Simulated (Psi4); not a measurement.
# SiH3Cl (SMILES [SiH3]Cl), step by step

Wanted: a structure relaxation (singlet SiH3Cl, TPSS/def2-TZVP), then the energy (doublet SiH3Cl+, UTPSS/def2-TZVP), then a geometry optimisation (doublet SiH3Cl+, UTPSS/def2-TZVP), then a single-point energy (singlet SiH3Cl, TPSS/def2-TZVP) of ClH3Si. 

The results are computed with Psi4 1.11.

**The experiment to reproduce.**

NIST CCCBDB quotes, for the gas: dipole moment 1.31 D.

The runs below are set against these values where they give the same quantity.

## 1. The structure to begin with

SiH3Cl: 5 atoms, total charge 0, spin state singlet. SMILES: `[SiH3]Cl`. All atoms were displaced at random from a relaxed shape. The run starts from this shape.

Bond lengths: Si1–Cl2 2.146 Å, Si1–H3 1.416 Å, Si1–H4 1.483 Å, Si1–H5 1.547 Å. Angles: Cl2–Si1–H3 109.1°, Cl2–Si1–H4 104.7°, Cl2–Si1–H5 109.2°, H3–Si1–H4 112.7°, H3–Si1–H5 110.2°, H4–Si1–H5 110.8°.

## 2. A structure relaxation at TPSS/def2-TZVP (density fitting) (run 1)

Input file clh3si.xyz:

```xyz
5
ClH3Si
Si    -0.147234    -0.038236    -0.031428
Cl     1.887909    -0.640104     0.287399
H     -0.942745    -0.506995     1.042525
H     -0.520355    -0.650134    -1.329944
H     -0.215669     1.505454    -0.112671
```

Input file clh3si.py:

```python
import psi4

psi4.set_memory(1600000000)
psi4.set_num_threads(1)
psi4.set_output_file('run.log', False)

with open('clh3si.xyz') as f:
    atoms = ''.join(f.readlines()[2:])
mol = psi4.geometry('0 1\n' + atoms + '')

psi4.set_options({
    'basis': 'def2-TZVP',
})

result = psi4.optimize('tpss')
print('E =', round(result, 9))
print(mol.to_string(dtype='xyz', units='Angstrom'))
for k, v in sorted(psi4.core.scalar_variables().items()):
    print(f'{k:45s} {v:18.10f}')
```

The run is started by

```sh
$ python clh3si.py
```

run.log:

```text
[...]
  Running in c1 symmetry.
[...]
  Nuclear repulsion =   83.484441422787185
[...]
  Multiplicity = 1
[...]
  Nalpha       = 17
  Nbeta        = 17
[...]
    Number of basis functions: 92
[...]
WARNING  [psi4.optking.displace:426] 	Previous geometry is closer to target in internal coordinates, so using that one.
WARNING  [psi4.optking.displace:429] 	Best geometry has RMS(Delta(q)) = 8.51e-07
[...]
  @DF-RKS Final Energy:  -751.60779929846876
   => Energetics <=
    Nuclear Repulsion Energy =             85.9573038251258623
    One-Electron Energy =               -1209.6787809360041592
    Two-Electron Energy =                 422.4786499740569070
    DFT Exchange-Correlation Energy =     -50.3649721616473371
    Empirical Dispersion Energy =           0.0000000000000000
    VV10 Nonlocal Energy =                  0.0000000000000000
    Total Energy =                       -751.6077992984687626
[...]
 Multipole Moments:
 ------------------------------------------------------------------------------------
     Multipole            Electronic (a.u.)      Nuclear  (a.u.)        Total (a.u.)
 ------------------------------------------------------------------------------------
 L = 1.  Multiply by 2.5417464519 to convert [e a0] to [Debye]
 Dipole X            :          4.5236563           -4.9940071           -0.4703508
 Dipole Y            :         -1.2940964            1.4284762            0.1343798
 Dipole Z            :          0.8137727           -0.8979077           -0.0841351
 Magnitude           :                                                    0.4963532
[...]
  -Total Gradient:
     Atom            X                  Y                   Z
    ------   -----------------  -----------------  -----------------
       1       -0.000115764264    -0.000010821202     0.000072562616
       2        0.000021609474     0.000021782827     0.000014263021
       3        0.000034040667    -0.000013028163    -0.000050844233
       4       -0.000026110691     0.000012486042    -0.000005928878
       5        0.000039158952     0.000003622921    -0.000031976312
[...]
    Final optimized geometry and variables:
    Molecular point group: c1
    Full point group: C1
    Geometry (in Angstrom), charge = 0, multiplicity = 1:
    SI          -1.017218721800     0.290883060548    -0.182729220603
    CL           0.940217042453    -0.268875499367     0.168920970053
    H           -1.854656150208    -0.206413177438     0.929813753045
    H           -1.454011517260    -0.305866482424    -1.463375813816
    H           -1.076674684453     1.766717356520    -0.255037657172
```

Standard output:

```text
Optimizer: Optimization complete!
E = -751.607799298
5
0 1 ClH3Si
Si                   -1.017218721800     0.290883060548    -0.182729220603
Cl                    0.940217042453    -0.268875499367     0.168920970053
H                    -1.854656150208    -0.206413177438     0.929813753045
H                    -1.454011517260    -0.305866482424    -1.463375813816
H                    -1.076674684453     1.766717356520    -0.255037657172

CURRENT ENERGY                                   -751.6077992985
CURRENT REFERENCE ENERGY                         -751.6077992985
DD SOLVATION ENERGY                                 0.0000000000
DFT FUNCTIONAL TOTAL ENERGY                      -751.6077992985
DFT TOTAL ENERGY                                 -751.6077992985
DFT VV10 ENERGY                                     0.0000000000
DFT XC ENERGY                                     -50.3649721616
GRID ELECTRONS ALPHA                               16.9999994457
GRID ELECTRONS BETA                                16.9999994457
GRID ELECTRONS TOTAL                               33.9999988914
NUCLEAR REPULSION ENERGY                           85.9573038251
ONE-ELECTRON ENERGY                             -1209.6787809360
OPTIMIZATION ITERATIONS                             6.0000000000
PCM POLARIZATION ENERGY                             0.0000000000
PE ENERGY                                           0.0000000000
SCF ITERATION ENERGY                             -751.6077992985
SCF ITERATIONS                                      6.0000000000
SCF TOTAL ENERGY                                 -751.6077992985
TWO-ELECTRON ENERGY                               422.4786499741
XC GRID RADIAL POINTS                              75.0000000000
XC GRID SPHERICAL POINTS                          302.0000000000
XC GRID TOTAL POINTS                           108385.0000000000
```

Run time: 62 s. Hardware: 1 thread of Intel Xeon Platinum 8259CL at 2.50GHz (Skylake/Cascade Lake), shared host; peak memory 0.88 GiB.

Steps, from the record of the run:

```csv
step,energy from the first frame kept (eV),largest force (eV/Å)
0,0.0000,2.3320
1,-0.1224,0.5907
2,-0.1312,0.1761
3,-0.1325,0.0457
4,-0.1328,0.0177
5,-0.1328,0.0070
```

After the run. Bond lengths: Si1–Cl2 2.066 Å, Si1–H3 1.479 Å, Si1–H4 1.479 Å, Si1–H5 1.479 Å. Angles: Cl2–Si1–H3 108.5°, Cl2–Si1–H4 108.5°, Cl2–Si1–H5 108.5°, H3–Si1–H4 110.4°, H3–Si1–H5 110.5°, H4–Si1–H5 110.4°.

## 3. The doublet cation: the energy at UTPSS/def2-TZVP (density fitting) (run 2)

Input file run.py:

```python
import psi4

psi4.set_memory('1600 MB')
psi4.set_num_threads(1)
psi4.core.set_output_file('psi4.out', False)

geom = psi4.geometry("""
1 2
Si
Cl 1 2.066045
H 1 1.478633 2 108.50586
H 1 1.478835 3 110.40053 2 118.82594
H 1 1.4788 3 110.46691 4 122.38995
symmetry c1
""")

options = {'basis': 'def2-TZVP', 'reference': 'uks'}
psi4.set_options(options)

energy_value, wavefunction = psi4.energy('tpss', molecule=geom, return_wfn=True)
print(f'tpss energy: {energy_value:.10f} Eh')
```

The run is started by

```sh
$ python run.py
```

psi4.out:

```text
[...]
  Running in c1 symmetry.
[...]
  Nuclear repulsion =   85.957310869803507
[...]
  Multiplicity = 2
[...]
  Nalpha       = 17
  Nbeta        = 16
[...]
    Number of basis functions: 92
[...]
   @DF-UKS iter   1:  -751.10997831789700    2.19194e-01   4.26938e-03 ADIIS/DIIS
[...]
   @DF-UKS iter  18:  -751.19477555236745   -6.69942e-08   2.85299e-07 DIIS
[...]
   @S^2 Observed:                7.553294212E-01
[...]
    Orbital Energies [Eh]
    ---------------------
    Alpha Occupied:
       1A   -101.307031     2A    -65.966001     3A     -9.554520
       4A     -7.336102     5A     -7.327703     6A     -7.321192
       7A     -5.401504     8A     -3.778306     9A     -3.775547
      10A     -3.771953    11A     -1.070669    12A     -0.770419
      13A     -0.642100    14A     -0.628936    15A     -0.604312
      16A     -0.583755    17A     -0.549901
    Alpha Virtual:
      18A     -0.264416    19A     -0.214243    20A     -0.208088
      21A     -0.186824    22A     -0.098582    23A     -0.091423
      24A     -0.072226    25A     -0.049503    26A     -0.037969
[...]
  @DF-UKS Final Energy:  -751.19477555236745
   => Energetics <=
    Nuclear Repulsion Energy =             85.9573108698035071
    One-Electron Energy =               -1200.1802602399548050
    Two-Electron Energy =                 413.0584094743791752
    DFT Exchange-Correlation Energy =     -50.0302356565952735
    Empirical Dispersion Energy =           0.0000000000000000
    VV10 Nonlocal Energy =                  0.0000000000000000
    Total Energy =                       -751.1947755523674459
[...]
 Multipole Moments:
 ------------------------------------------------------------------------------------
     Multipole            Electronic (a.u.)      Nuclear  (a.u.)        Total (a.u.)
 ------------------------------------------------------------------------------------
 L = 1.  Multiply by 2.5417464519 to convert [e a0] to [Debye]
 Dipole X            :          0.1706292           -0.0000594            0.1705698
 Dipole Y            :         -0.1017749           -0.0007924           -0.1025674
 Dipole Z            :          4.2949639           -5.2713264           -0.9763625
 Magnitude           :                                                    0.9964426
[...]
```

Standard output:

```text
tpss energy: -751.1947755524 Eh
```

It took 29 s on 1 thread of Intel Xeon Platinum 8259CL at 2.50GHz (Skylake/Cascade Lake), shared host; peak memory 0.84 GiB.

## 4. The doublet cation: a structure relaxation at UTPSS/def2-TZVP (density fitting) (run 3)

Input file input.inp:

```
memory 1.6 GB

molecule {
  1 2
  Si
  Cl 1 2.066045
  H 1 1.478633 2 108.50586
  H 1 1.478835 3 110.40053 2 118.82594
  H 1 1.4788 3 110.46691 4 122.38995
  symmetry c1
}

set {
  basis def2-TZVP
  reference uks
}

energy_value, wavefunction = optimize('tpss', return_wfn=True)
print_variables()
```

The run is started by

```sh
$ psi4 -i input.inp -o input.out -n 1
```

input.out:

```text
[...]
  Running in c1 symmetry.
[...]
  Nuclear repulsion =   85.957310869803507
[...]
  Multiplicity = 2
[...]
  Nalpha       = 17
  Nbeta        = 16
[...]
    Number of basis functions: 92
[...]
   @DF-UKS iter   1:  -751.10997831789700    2.19194e-01   4.26938e-03 ADIIS/DIIS
[...]
   @DF-UKS iter   7:  -751.20332759546170   -1.81899e-12   6.37799e-09 DIIS
[...]
   @S^2 Observed:                7.560035396E-01
[...]
    Orbital Energies [Eh]
    ---------------------
    Alpha Occupied:
       1A   -101.288728     2A    -65.979071     3A     -9.536652
       4A     -7.317214     5A     -7.309952     6A     -7.303938
       7A     -5.412392     8A     -3.790626     9A     -3.786758
      10A     -3.781663    11A     -1.057006    12A     -0.770103
      13A     -0.637788    14A     -0.618793    15A     -0.605882
      16A     -0.559892    17A     -0.549811
    Alpha Virtual:
      18A     -0.283958    19A     -0.222151    20A     -0.213128
      21A     -0.190368    22A     -0.101837    23A     -0.091808
      24A     -0.066384    25A     -0.047100    26A     -0.045157
[...]
  @DF-UKS Final Energy:  -751.20332759546170
   => Energetics <=
    Nuclear Repulsion Energy =             86.2804945646499988
    One-Electron Energy =               -1200.9827551137727824
    Two-Electron Energy =                 413.5202133663378277
    DFT Exchange-Correlation Energy =     -50.0212804126768589
    Empirical Dispersion Energy =           0.0000000000000000
    VV10 Nonlocal Energy =                  0.0000000000000000
    Total Energy =                       -751.2033275954617011
[...]
 Multipole Moments:
 ------------------------------------------------------------------------------------
     Multipole            Electronic (a.u.)      Nuclear  (a.u.)        Total (a.u.)
 ------------------------------------------------------------------------------------
 L = 1.  Multiply by 2.5417464519 to convert [e a0] to [Debye]
 Dipole X            :         -0.5240124            0.6904306            0.1664181
 Dipole Y            :          0.1570081           -0.2068932           -0.0498851
 Dipole Z            :          3.6610755           -4.8092754           -1.1481999
 Magnitude           :                                                    1.1612694
[...]
  -Total Gradient:
     Atom            X                  Y                   Z
    ------   -----------------  -----------------  -----------------
       1        0.000008545330    -0.000006292818     0.000025951226
       2       -0.000012875503     0.000003433610    -0.000065986653
       3       -0.000010046784     0.000000329079     0.000004751646
       4       -0.000010388005     0.000007480415     0.000005622014
       5        0.000011736110    -0.000001050534     0.000009799920
[...]
    Final optimized geometry and variables:
    Molecular point group: c1
    Full point group: C1
    Geometry (in Angstrom), charge = 1, multiplicity = 2:
    SI
    CL            1    2.060700
    H             1    1.472083      2  113.020618
    H             1    1.472073      3  123.665541      2  142.515064
    H             1    1.590394      3  108.690448      4  129.200212
  Variable Map:
  ----------------------------------------------------------------------------
  "CURRENT ENERGY"              =>    -751.203327595462
  "CURRENT REFERENCE ENERGY"    =>    -751.203327595462
  "DD SOLVATION ENERGY"         =>       0.000000000000
[...]
```

On the terminal:

```text
Optimizer: Optimization complete!
```

Wall time 4.6 min (1 thread of Intel Xeon Platinum 8259CL at 2.50GHz (Skylake/Cascade Lake), shared host); peak memory 0.88 GiB.

The path in brief:

```csv
step,energy from the first frame kept (eV),largest force (eV/Å)
0,0.0000,1.6956
1,-0.0849,1.0784
2,-0.1542,0.4001
3,-0.1959,0.1984
4,-0.2196,0.3051
5,-0.2281,0.1633
6,-0.2310,0.1168
7,-0.2289,0.1442
8,-0.2312,0.0741
9,-0.2326,0.0291
10,-0.2327,0.0181
11,-0.2327,0.0062
12,-0.2327,0.0035
```

After the run. Bond lengths: Si1–Cl2 2.061 Å, Si1–H3 1.472 Å, Si1–H4 1.472 Å, Si1–H5 1.590 Å. Angles: Cl2–Si1–H3 113.0°, Cl2–Si1–H4 113.0°, Cl2–Si1–H5 81.3°, H3–Si1–H4 123.7°, H3–Si1–H5 108.7°, H4–Si1–H5 108.7°.

## 5. A single-point energy at TPSS/def2-TZVP (density fitting) (run 4)

Input file calc.dat:

```
memory 1600 MB

molecule geom {
  0 1
  Si    -0.21136398    -0.13130006    -0.10104555
  Cl     3.47808251    -1.18635494     0.56175700
  H     -1.95925860    -0.97677676     1.89109807
  H     -0.86101024    -0.08692929    -2.80557622
  H      0.89869327     2.55374376     0.66758355
  units au
  symmetry c1
}


energy('tpss/def2-TZVP')
```

The run is started by

```sh
$ psi4 calc.dat calc.out -n 1
```

calc.out:

```text
[...]
  Running in c1 symmetry.
[...]
  Nuclear repulsion =   86.280502995058697
[...]
  Multiplicity = 1
[...]
  Nalpha       = 17
  Nbeta        = 17
[...]
    Number of basis functions: 92
[...]
   @DF-RKS iter   1:  -751.51272843055244   -1.85288e-01   4.80855e-03 DIIS/ADIIS
[...]
   @DF-RKS iter   8:  -751.58060570317525   -7.84109e-09   4.80985e-07 DIIS
[...]
    Orbital Energies [Eh]
    ---------------------
    Doubly Occupied:
       1A   -100.975777     2A    -65.717856     3A     -9.228067
       4A     -7.004795     5A     -6.998896     6A     -6.997962
       7A     -5.151354     8A     -3.528284     9A     -3.524279
      10A     -3.523130    11A     -0.762903    12A     -0.506863
      13A     -0.368690    14A     -0.363640    15A     -0.335458
      16A     -0.286989    17A     -0.252391
[...]
  @DF-RKS Final Energy:  -751.58060570317525
   => Energetics <=
    Nuclear Repulsion Energy =             86.2805029950586970
    One-Electron Energy =               -1210.3946728411608547
    Two-Electron Energy =                 422.8782924165560644
    DFT Exchange-Correlation Energy =     -50.3447282736291584
    Empirical Dispersion Energy =           0.0000000000000000
    VV10 Nonlocal Energy =                  0.0000000000000000
    Total Energy =                       -751.5806057031752516
[...]
 Multipole Moments:
 ------------------------------------------------------------------------------------
     Multipole            Electronic (a.u.)      Nuclear  (a.u.)        Total (a.u.)
 ------------------------------------------------------------------------------------
 L = 1.  Multiply by 2.5417464519 to convert [e a0] to [Debye]
 Dipole X            :          3.6566077           -4.3917572           -0.7351495
 Dipole Y            :         -2.0833008            1.9843295           -0.0989713
 Dipole Z            :          0.4600659           -0.6507886           -0.1907227
 Magnitude           :                                                    0.7659081
[...]
```

It took 11 s on 1 thread of Intel Xeon Platinum 8259CL at 2.50GHz (Skylake/Cascade Lake), shared host; peak memory 0.83 GiB.

## 6. What came out

| quantity | value |
| --- | --- |
| run 1, TPSS/def2-TZVP: total energy at the end | -751.60780 Eh |
| run 1, TPSS/def2-TZVP: dipole moment | 1.26 D |
| run 1, TPSS/def2-TZVP: HOMO energy | -7.81 eV |
| run 1, TPSS/def2-TZVP: LUMO energy | -0.76 eV |
| run 1, TPSS/def2-TZVP: HOMO–LUMO gap | 7.05 eV |
| doublet cation, run 2: total energy | -751.19478 Eh |
| doublet cation, run 2: HOMO energy (highest over α and β) | -14.68 eV |
| doublet cation, run 2: LUMO energy (lowest over α and β) | -14.60 eV |
| doublet cation, run 2: ⟨S²⟩ | 0.755 |
| doublet cation, run 3: total energy at the end | -751.20333 Eh |
| doublet cation, run 3: HOMO energy (highest over α and β) | -14.78 eV |
| doublet cation, run 3: LUMO energy (lowest over α and β) | -13.62 eV |
| doublet cation, run 3: ⟨S²⟩ | 0.756 |
| run 4, TPSS/def2-TZVP: total energy | -751.58061 Eh |
| run 4, TPSS/def2-TZVP: dipole moment | 1.95 D |
| run 4, TPSS/def2-TZVP: HOMO energy | -6.87 eV |
| run 4, TPSS/def2-TZVP: LUMO energy | -1.41 eV |
| run 4, TPSS/def2-TZVP: HOMO–LUMO gap | 5.45 eV |
| adiabatic ionisation energy (to the doublet cation, no zero-point term) | 11.006 eV |

The adiabatic ionisation energy (to the doublet cation, no zero-point term) is 11.01 eV (254 kcal/mol). The optimisation (run 1, TPSS/def2-TZVP) took 6 steps and changed the energy by -0.133 eV. At TPSS/def2-TZVP: The measured dipole moment is 1.31 D (NIST CCCBDB); the computed value is 0.05 D (4 %) too low. The optimisation (doublet cation, run 3) took 13 steps and changed the energy by -0.233 eV.
